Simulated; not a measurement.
# BSiH (singlet): wave-function methods side by side at a displaced geometry (v1), cc-pVTZ

Aim: climb from Hartree-Fock through coupled cluster and multireference methods for BSiH (singlet) at one geometry and basis, and see what each rung misses.

Computed with an electronic-structure code, Gaussian basis. Level: cc-pVTZ, core rule «outside noble gas», up to 6 orbitals frozen.

The runs, in order: UHF; CCSD(T) on RHF; CCSD(T) on UHF; BCCD(T) on RHF; CCSDT(Q) on RHF; CASSCF and NEVPT2, 8 electrons in 9 orbitals.

13 further runs of the same task are left out: 6 that didn't finish, 7 set aside as unsound or not needed.

## Step 1: The system

The geometry is a PBE0/def2-TZVP stationary point (not a proven minimum) with its atoms shifted at random (size 0.040 Å).

3 atoms, charge 0, spin multiplicity 1.

Atoms are counted from 1 here; the program's logs count them from 0.

Bond lengths: Si1–B2 2.050 Å, Si1–H3 1.463 Å. Angles: B2–Si1–H3 177.8°.

In the tables R marks a restricted determinant and U an unrestricted one; 'valence' is the active space of 8 electrons in 9 orbitals; energies count from the table's Hartree-Fock row.

## Step 2: UHF

Contents of in.yaml:

```yaml
crystal:
  periodic: [false, false, false]
  atoms:
    - {symbol: Si, position_ang: [-0.015433, -0.009008, 0.195870]}
    - {symbol: B, position_ang: [-0.016266, -0.025151, -1.853839]}
    - {symbol: H, position_ang: [0.031698, 0.034159, 1.657969]}
basis:
  gaussian: {orbitals: cc-pVTZ}
magnetization: {spin_polarized: true, initial_magnetization: 0}
hamiltonian: {xc: hf}
output: {orbitals: {seedname: orbitals}}
```

Launch:

```
$ dft run in.yaml --threads 1 --pin off --events-out ev --progress --plain --max-ram 2393MiB
```

Log:

```text
Functional definition: HF
  name "HF"
  cite "Fock, Z. Phys. 61, 126 (1930) doi:10.1007/BF01340294"
  parent pbe
  exchange = exact_x
  correlation = 0
668 factors; their error is unknown
mean field evaluation 1: about -8542.4537 eV, gradient 5.6e0 eV
mean field evaluation 2: about -8542.8638 eV, gradient 2.1e0 eV
mean field evaluation 4: about -8542.9584 eV, gradient 4.0e-1 eV
mean field evaluation 8: about -8543.1682 eV, gradient 1.6e-1 eV
mean field evaluation 16: about -8543.2924 eV, gradient 8.8e-1 eV
mean field evaluation 32: about -8544.2385 eV, gradient 3.9e-2 eV
mean field evaluation 64: about -8543.3939 eV, gradient 2.1e0 eV
mean field evaluation 96: about -8544.2361 eV, gradient 1.4e-2 eV
mean field evaluation 128: about -8544.1322 eV, gradient 2.7e0 eV
mean field evaluation 160: about -8544.2107 eV, gradient 5.7e-2 eV
mean field evaluation 192: about -8544.1616 eV, gradient 2.2e-1 eV
mean field evaluation 224: about -8544.1812 eV, gradient 1.7e-1 eV
mean field evaluation 256: about -8544.1993 eV, gradient 1.5e-1 eV
mean field evaluation 288: about -8544.1736 eV, gradient 5.4e-2 eV
mean field evaluation 320: about -8540.9157 eV, gradient 6.8e0 eV
mean field -8544.23853415 eV, -313.9949746371 hartree, gradient 3.6e-6 eV, S^2 1.264603; 7 other end points of the search recorded, 0 dependent functions left out
reference -8544.23853415 eV, -313.9949746371 hartree; 10, 10 occupied and 68, 68 virtual orbitals, 668 factors
Total energy: -8544.23853415 eV, -313.9949746371 hartree
```

Wall time 4.4 s (1 thread of Arm Neoverse V2, shared host).

From the report: ⟨S²⟩ of the determinant 1.265 (pure singlet: 0.00). The determinant is far from a pure spin state, so its energy mixes those of several spin states (harmless only where they are near-degenerate, as at dissociation).

The unrestricted solution breaks the spin symmetry, so the restricted determinant is unstable here.

## Step 3: CCSD(T) on RHF

Edit in.yaml of step 2 so:

```diff
@@ -8,4 +8,4 @@
   gaussian: {orbitals: cc-pVTZ}
-magnetization: {spin_polarized: true, initial_magnetization: 0}
-hamiltonian: {xc: hf}
-output: {orbitals: {seedname: orbitals}}
+magnetization: {spin_polarized: false}
+correlation: {method: ccsd_t, electrons: outside_noble_gas}
+output: {forces: true}
```

Same command.

Log:

```text
Functional definition: HF
  name "HF"
  cite "Fock, Z. Phys. 61, 126 (1930) doi:10.1007/BF01340294"
  parent pbe
  exchange = exact_x
  correlation = 0
462 factors; integrals over basis functions are off by at most 1.3e-3 eV
mean field evaluation 1: about -8542.6537 eV, gradient 7.9e0 eV
mean field evaluation 2: about -8542.6546 eV, gradient 7.9e0 eV
mean field evaluation 4: about -8543.1447 eV, gradient 1.2e0 eV
mean field evaluation 8: about -8543.1685 eV, gradient 1.4e-1 eV
mean field evaluation 16: about -8543.1679 eV, gradient 7.0e-1 eV
mean field evaluation 32: about -8543.0524 eV, gradient 6.2e0 eV
mean field evaluation 64: about -8543.1691 eV, gradient 7.8e-3 eV
mean field evaluation 96: about -8543.1702 eV, gradient 6.8e-2 eV
mean field evaluation 128: about -8543.1691 eV, gradient 1.9e-6 eV
mean field evaluation 160: about -8543.1718 eV, gradient 2.1e-1 eV
mean field evaluation 192: about -8539.3871 eV, gradient 8.6e-1 eV
mean field evaluation 224: about -8539.3481 eV, gradient 5.3e-4 eV
mean field -8543.17138573 eV, -313.9557576561 hartree, gradient 6.0e-10 eV, S^2 0.000000; 8 other end points of the search recorded, 0 dependent functions left out; unrestricted orbitals would lower it
mean field evaluation 256: about -8544.2346 eV, gradient 9.9e-2 eV
mean field evaluation 288: about -8543.1703 eV, gradient 2.4e-3 eV
mean field evaluation 320: about -8543.1714 eV, gradient 1.2e-4 eV
mean field evaluation 352: about -8544.2320 eV, gradient 6.4e-2 eV
mean field evaluation 384: about -8543.7471 eV, gradient 4.1e0 eV
mean field evaluation 416: about -8544.2296 eV, gradient 2.0e-1 eV
mean field evaluation 448: about -8543.1653 eV, gradient 2.3e-1 eV
mean field evaluation 480: about -8544.2380 eV, gradient 1.3e-2 eV
mean field evaluation 512: about -8544.0478 eV, gradient 1.7e0 eV
mean field evaluation 544: about -8544.2365 eV, gradient 2.5e-1 eV
mean field evaluation 576: about -8544.2388 eV, gradient 8.8e-4 eV
mean field evaluation 608: about -8543.7535 eV, gradient 7.7e-1 eV
mean field evaluation 640: about -8543.2976 eV, gradient 8.3e-1 eV
mean field evaluation 672: about -8544.2378 eV, gradient 3.1e-2 eV
mean field evaluation 704: about -8543.1598 eV, gradient 1.9e0 eV
mean field evaluation 736: about -8543.1716 eV, gradient 2.8e-3 eV
determinant -8543.17138573 eV, -313.9557576561 hartree, with singles and doubles -8549.24893442 eV, -314.1791034510 hartree
determinant -8543.16907507 eV, -313.9556727408 hartree, with singles and doubles -8549.24996822 eV, -314.1791414425 hartree
determinant -8543.17138573 eV, -313.9557576561 hartree, with singles and doubles -8549.12081401 eV, -314.1743951127 hartree
determinant -8543.16907507 eV, -313.9556727408 hartree, with singles and doubles -8549.12225688 eV, -314.1744481371 hartree
unrestricted determinant -8544.23881544 eV, -313.9949849745 hartree, S^2 1.2646
6 core orbitals not correlated: weight in the atoms' cores, before any rotation towards them, 1.000 or more for the frozen orbitals, at most 0.000 for the correlated occupied ones
reference -8543.17138573 eV, -313.9557576561 hartree; 4, 4 occupied and 68, 68 virtual orbitals, 462 factors
second order -4.89888378 eV of doubles, -0.00000000 eV of singles
cycle   1  -5.94942967 eV  change   -1.4e-6 eV  update   2.6e-6
cycle   2  -5.94943104 eV  change   -1.4e-6 eV  update   1.6e-6
cycle   3  -5.94943261 eV  change   -1.6e-6 eV  update   9.5e-7
cycle   4  -5.94943268 eV  change   -7.1e-8 eV  update   3.6e-7
cycle   5  -5.94943286 eV  change   -1.8e-7 eV  update   2.2e-7
cycle   6  -5.94943279 eV  change    6.6e-8 eV  update   1.3e-7
cycle   7  -5.94943279 eV  change   6.7e-11 eV  update   7.1e-8
cycle   8  -5.94943278 eV  change    1.1e-8 eV  update   4.9e-8
cycle   9  -5.94943276 eV  change    1.8e-8 eV  update   4.1e-8
cycle  10  -5.94943275 eV  change    1.4e-8 eV  update   3.4e-8
cycle  11  -5.94943276 eV  change   -7.2e-9 eV  update   3.3e-8
cycle  12  -5.94943276 eV  change  -3.9e-10 eV  update   2.4e-8
cycle  13  -5.94943274 eV  change    1.2e-8 eV  update   2.9e-8
cycle  14  -5.94943274 eV  change    1.1e-9 eV  update   2.4e-8
cycle  15  -5.94943274 eV  change    5.0e-9 eV  update   2.1e-8
cycle  16  -5.94943274 eV  change    2.0e-9 eV  update   2.0e-8
cycle   1  -5.94943206 eV  update   3.2e-7
cycle   2  -5.94943204 eV  change    1.5e-8 eV  update   1.4e-7
cycle   3  -5.94943191 eV  change    1.3e-7 eV  update   6.6e-8
cycle   4  -5.94943190 eV  change    1.3e-8 eV  update   3.6e-8
cycle   5  -5.94943189 eV  change    1.0e-8 eV  update   2.1e-8
cycle   6  -5.94943187 eV  change    1.1e-8 eV  update   1.2e-8
cycle   7  -5.94943187 eV  change    6.3e-9 eV  update   6.6e-9
cycle   8  -5.94943187 eV  change    1.7e-9 eV  update   3.4e-9
cycle   9  -5.94943187 eV  change   5.8e-10 eV  update   1.7e-9
cycle  10  -5.94943187 eV  change  -5.1e-10 eV  update  7.2e-10
perturbative correction -0.38887980 eV, -0.0142910689 hartree
the calculation of the forces begins
Total energy: -8549.50969740 eV, -314.1886863135 hartree
Atom 0 at    -0.015433    -0.009008     0.195870 Å, force    -0.060331    -0.047154    -0.805373 eV/Å
Atom 1 at    -0.016266    -0.025151    -1.853839 Å, force     0.013259     0.008433    -0.076910 eV/Å
Atom 2 at     0.031698     0.034159     1.657969 Å, force     0.047072     0.038721     0.882283 eV/Å
Dipole moment:     0.013843     0.013051     0.478353 e Å
```

Run time: 17 s. Hardware: 1 thread of Arm Neoverse V2, shared host; peak memory 0.27 GiB.

From the report: correlation -6.3383 eV; T1 0.035; largest double amplitude 0.13.

## Step 4: CCSD(T) on UHF

Edit in.yaml of step 3 so:

```diff
@@ -8,3 +8,3 @@
   gaussian: {orbitals: cc-pVTZ}
-magnetization: {spin_polarized: false}
+magnetization: {spin_polarized: true, initial_magnetization: 0}
 correlation: {method: ccsd_t, electrons: outside_noble_gas}
```

Same command.

Log:

```text
Functional definition: HF
  name "HF"
  cite "Fock, Z. Phys. 61, 126 (1930) doi:10.1007/BF01340294"
  parent pbe
  exchange = exact_x
  correlation = 0
462 factors; integrals over basis functions are off by at most 1.3e-3 eV
mean field evaluation 1: about -8542.6537 eV, gradient 5.6e0 eV
mean field evaluation 2: about -8542.6546 eV, gradient 5.6e0 eV
mean field evaluation 4: about -8543.1447 eV, gradient 8.2e-1 eV
mean field evaluation 8: about -8543.1691 eV, gradient 6.9e-3 eV
mean field evaluation 16: about -8543.2953 eV, gradient 8.3e-1 eV
mean field evaluation 32: about -8544.2334 eV, gradient 2.5e-2 eV
mean field evaluation 64: about -8544.2388 eV, gradient 1.5e-9 eV
mean field evaluation 96: about -8544.1899 eV, gradient 2.0e-1 eV
mean field evaluation 128: about -8543.9051 eV, gradient 3.9e-2 eV
mean field evaluation 160: about -8544.1868 eV, gradient 1.5e-4 eV
mean field evaluation 192: about -8544.1856 eV, gradient 3.9e-1 eV
mean field evaluation 224: about -8544.2387 eV, gradient 8.5e-3 eV
mean field evaluation 256: about -8544.2388 eV, gradient 2.9e-3 eV
mean field evaluation 288: about -8544.1848 eV, gradient 2.2e-1 eV
mean field evaluation 320: about -8544.2388 eV, gradient 3.6e-3 eV
mean field evaluation 352: about -8543.1739 eV, gradient 1.8e-2 eV
mean field evaluation 384: about -8544.2381 eV, gradient 9.2e-3 eV
mean field evaluation 416: about -8544.1868 eV, gradient 7.9e-4 eV
mean field evaluation 448: about -8543.5130 eV, gradient 4.8e-1 eV
mean field evaluation 480: about -8543.8236 eV, gradient 5.1e-2 eV
mean field evaluation 512: about -8543.2446 eV, gradient 9.4e-3 eV
mean field evaluation 544: about -8543.2236 eV, gradient 2.3e-1 eV
mean field evaluation 576: about -8542.9025 eV, gradient 1.9e-1 eV
mean field evaluation 608: about -8542.7883 eV, gradient 1.8e0 eV
mean field evaluation 640: about -8543.9053 eV, gradient 1.2e-3 eV
mean field evaluation 672: about -8541.7591 eV, gradient 2.2e-3 eV
mean field evaluation 704: about -8543.9101 eV, gradient 3.3e-2 eV
mean field evaluation 736: about -8540.7215 eV, gradient 3.9e0 eV
mean field evaluation 768: about -8541.8573 eV, gradient 3.9e-1 eV
mean field evaluation 800: about -8541.0398 eV, gradient 4.8e-2 eV
mean field evaluation 832: about -8540.5506 eV, gradient 6.7e-3 eV
mean field evaluation 864: about -8544.1738 eV, gradient 7.6e-3 eV
mean field evaluation 896: about -8542.8940 eV, gradient 2.7e-1 eV
mean field evaluation 928: about -8542.8932 eV, gradient 6.8e-2 eV
mean field evaluation 960: about -8541.8168 eV, gradient 3.4e-1 eV
mean field evaluation 992: about -8540.8643 eV, gradient 1.3e0 eV
mean field evaluation 1024: about -8541.2111 eV, gradient 2.2e0 eV
mean field evaluation 1056: about -8544.1790 eV, gradient 1.2e-1 eV
mean field evaluation 1088: about -8542.8822 eV, gradient 2.3e0 eV
mean field evaluation 1120: about -8542.8725 eV, gradient 4.4e-1 eV
mean field evaluation 1152: about -8541.2325 eV, gradient 4.7e0 eV
mean field evaluation 1184: about -8540.7448 eV, gradient 3.1e0 eV
mean field evaluation 1216: about -8541.2494 eV, gradient 2.7e0 eV
mean field evaluation 1248: about -8540.7254 eV, gradient 6.7e-4 eV
mean field evaluation 1280: about -8540.4993 eV, gradient 1.9e-1 eV
mean field evaluation 1312: about -8544.2388 eV, gradient 4.2e-3 eV
mean field evaluation 1344: about -8543.4456 eV, gradient 1.3e0 eV
mean field evaluation 1376: about -8542.9032 eV, gradient 2.5e-4 eV
mean field evaluation 1408: about -8543.5351 eV, gradient 1.3e-1 eV
mean field evaluation 1440: about -8543.2446 eV, gradient 1.6e-3 eV
mean field evaluation 1472: about -8542.8918 eV, gradient 4.5e-1 eV
mean field evaluation 1504: about -8541.5334 eV, gradient 2.6e0 eV
mean field evaluation 1536: about -8542.0125 eV, gradient 5.8e-2 eV
mean field evaluation 1568: about -8541.4251 eV, gradient 3.1e0 eV
mean field evaluation 1600: about -8543.9035 eV, gradient 3.2e-1 eV
mean field evaluation 1632: about -8540.8644 eV, gradient 6.2e-2 eV
mean field evaluation 1664: about -8544.1792 eV, gradient 1.2e-1 eV
mean field evaluation 1696: about -8542.4076 eV, gradient 7.3e0 eV
mean field evaluation 1728: about -8542.9032 eV, gradient 1.2e-2 eV
mean field evaluation 1760: about -8538.7994 eV, gradient 1.1e1 eV
mean field evaluation 1792: about -8540.7796 eV, gradient 1.5e0 eV
mean field evaluation 1824: about -8540.6030 eV, gradient 2.3e0 eV
mean field evaluation 1856: about -8540.5383 eV, gradient 8.0e-3 eV
mean field evaluation 1888: about -8540.9040 eV, gradient 1.5e-2 eV
mean field evaluation 1920: about -8543.5326 eV, gradient 6.8e-2 eV
mean field -8544.23881552 eV, -313.9949849773 hartree, gradient 9.9e-10 eV, S^2 1.264602; 36 other end points of the search recorded, 0 dependent functions left out
determinant -8544.23881552 eV, -313.9949849773 hartree, with singles and doubles -8549.70435100 eV, -314.1958397015 hartree
determinant -8544.18675174 eV, -313.9930716686 hartree, with singles and doubles -8549.70291622 eV, -314.1957869744 hartree
determinant -8543.91031003 eV, -313.9829126232 hartree, with singles and doubles -8548.68645637 eV, -314.1584327636 hartree
determinant -8543.90531782 eV, -313.9827291628 hartree, with singles and doubles -8548.66987795 eV, -314.1578235180 hartree
determinant -8543.82284233 eV, -313.9796982446 hartree, with singles and doubles -8549.16040148 eV, -314.1758499252 hartree
determinant -8543.66956725 eV, -313.9740654892 hartree, with singles and doubles -8548.96445645 eV, -314.1686490785 hartree
determinant -8543.53580444 eV, -313.9691497965 hartree, with singles and doubles -8549.12640111 eV, -314.1746004347 hartree
determinant -8543.24461758 eV, -313.9584488769 hartree, with singles and doubles -8549.20279987 eV, -314.1774080374 hartree
determinant -8543.20273697 eV, -313.9569097928 hartree, with singles and doubles -8549.22611176 eV, -314.1782647337 hartree
determinant -8543.17138573 eV, -313.9557576561 hartree, with singles and doubles -8549.25478174 eV, -314.1793183360 hartree
determinant -8543.16907507 eV, -313.9556727408 hartree, with singles and doubles -8549.25570940 eV, -314.1793524268 hartree
determinant -8542.90321055 eV, -313.9459023999 hartree, with singles and doubles -8548.71133666 eV, -314.1593470975 hartree
determinant -8542.89346810 eV, -313.9455443717 hartree, with singles and doubles -8548.70955688 eV, -314.1592816918 hartree
determinant -8542.01306018 eV, -313.9131899771 hartree, with singles and doubles -8546.80126816 eV, -314.0891533750 hartree
determinant -8541.78038792 eV, -313.9046394295 hartree, with singles and doubles -8546.61169974 eV, -314.0821868639 hartree
determinant -8541.75913363 eV, -313.9038583485 hartree, with singles and doubles -8546.87837329 eV, -314.0919869361 hartree
determinant -8541.72574978 eV, -313.9026315146 hartree, with singles and doubles -8546.80456004 eV, -314.0892743492 hartree
determinant -8541.04034418 eV, -313.8774433237 hartree, with singles and doubles -8546.27611601 eV, -314.0698543895 hartree
determinant -8540.90398489 eV, -313.8724322119 hartree, with singles and doubles -8546.47264778 eV, -314.0770767988 hartree
determinant -8540.86291119 eV, -313.8709227816 hartree, with singles and doubles -8546.46856925 eV, -314.0769269156 hartree
determinant -8544.23881552 eV, -313.9949849773 hartree, with singles and doubles -8549.63719882 eV, -314.1933719045 hartree
determinant -8544.18675174 eV, -313.9930716686 hartree, with singles and doubles -8549.63855991 eV, -314.1934219234 hartree
determinant -8543.82284233 eV, -313.9796982446 hartree, with singles and doubles -8549.46929735 eV, -314.1872016393 hartree
determinant -8543.24461758 eV, -313.9584488769 hartree, with singles and doubles -8549.09504519 eV, -314.1734481261 hartree
determinant -8543.20273697 eV, -313.9569097928 hartree, with singles and doubles -8549.10750729 eV, -314.1739060996 hartree
determinant -8543.17138573 eV, -313.9557576561 hartree, with singles and doubles -8549.12082219 eV, -314.1743954131 hartree
determinant -8543.16907507 eV, -313.9556727408 hartree, with singles and doubles -8549.12224420 eV, -314.1744476712 hartree
determinant -8544.17383776 eV, -313.9925970886 hartree, with singles and doubles -8549.75097613 eV, -314.1975531433 hartree
6 core orbitals not correlated: weight in the atoms' cores, before any rotation towards them, 1.000 or more for the frozen orbitals, at most 0.000 for the correlated occupied ones
reference -8544.23881552 eV, -313.9949849773 hartree; 4, 4 occupied and 68, 68 virtual orbitals, 462 factors
second order -4.14084491 eV of doubles, -0.00000000 eV of singles
cycle   1  -5.39838290 eV  change    4.1e-7 eV  update   4.7e-6
cycle   2  -5.39838041 eV  change    2.5e-6 eV  update   3.9e-6
cycle   3  -5.39837827 eV  change    2.1e-6 eV  update   2.3e-6
cycle   4  -5.39837589 eV  change    2.4e-6 eV  update   1.3e-6
cycle   5  -5.39837495 eV  change    9.4e-7 eV  update   6.7e-7
cycle   6  -5.39837452 eV  change    4.4e-7 eV  update   3.9e-7
cycle   7  -5.39837428 eV  change    2.3e-7 eV  update   2.4e-7
cycle   8  -5.39837411 eV  change    1.7e-7 eV  update   1.9e-7
cycle   9  -5.39837408 eV  change    2.9e-8 eV  update   1.6e-7
cycle  10  -5.39837398 eV  change    1.0e-7 eV  update   1.2e-7
cycle  11  -5.39837394 eV  change    4.3e-8 eV  update   9.7e-8
cycle  12  -5.39837393 eV  change    1.0e-8 eV  update   7.6e-8
cycle  13  -5.39837390 eV  change    3.2e-8 eV  update   5.7e-8
cycle  14  -5.39837390 eV  change   -7.3e-9 eV  update   4.8e-8
cycle  15  -5.39837388 eV  change    2.3e-8 eV  update   3.7e-8
cycle  16  -5.39837386 eV  change    1.7e-8 eV  update   3.6e-8
cycle  17  -5.39837386 eV  change    8.9e-9 eV  update   3.0e-8
cycle  18  -5.39837385 eV  change    1.4e-9 eV  update   2.8e-8
cycle   1  -5.39837387 eV  update   1.0e-7
cycle   2  -5.39837387 eV  change    7.3e-9 eV  update   4.5e-8
cycle   3  -5.39837388 eV  change   -1.3e-8 eV  update   2.2e-8
cycle   4  -5.39837388 eV  change   -2.2e-9 eV  update   1.3e-8
cycle   5  -5.39837389 eV  change   -6.1e-9 eV  update   8.7e-9
cycle   6  -5.39837389 eV  change   -5.3e-9 eV  update   5.5e-9
cycle   7  -5.39837390 eV  change   -3.9e-9 eV  update   3.0e-9
cycle   8  -5.39837390 eV  change   -3.2e-9 eV  update   1.5e-9
perturbative correction -0.35823484 eV, -0.0131648877 hartree
WARN: the results are in doubt because among natural orbitals full CI differs from the method by +0.641 eV
the calculation of the forces begins
Total energy: -8549.99542426 eV, -314.2065364466 hartree
Atom 0 at    -0.015433    -0.009008     0.195870 Å, force    -0.042058    -0.035614    -0.922170 eV/Å
Atom 1 at    -0.016266    -0.025151    -1.853839 Å, force     0.006560     0.005255     0.104410 eV/Å
Atom 2 at     0.031698     0.034159     1.657969 Å, force     0.035498     0.030358     0.817761 eV/Å
Dipole moment:     0.002860     0.005176     0.425206 e Å
In doubt: among natural orbitals full CI differs from the method by +0.641 eV
```

Wall time 56 s (1 thread of Arm Neoverse V2, shared host); peak memory 0.56 GiB.

From the report: ⟨S²⟩ of the determinant 1.265 (pure singlet: 0.00); correlation -5.7566 eV; T1 0.085; largest double amplitude 0.11. The determinant is far from a pure spin state, so its energy mixes those of several spin states (harmless only where they are near-degenerate, as at dissociation). Mind the lines of doubt at the end of the log.

(Part 1 of 2 ends here.)
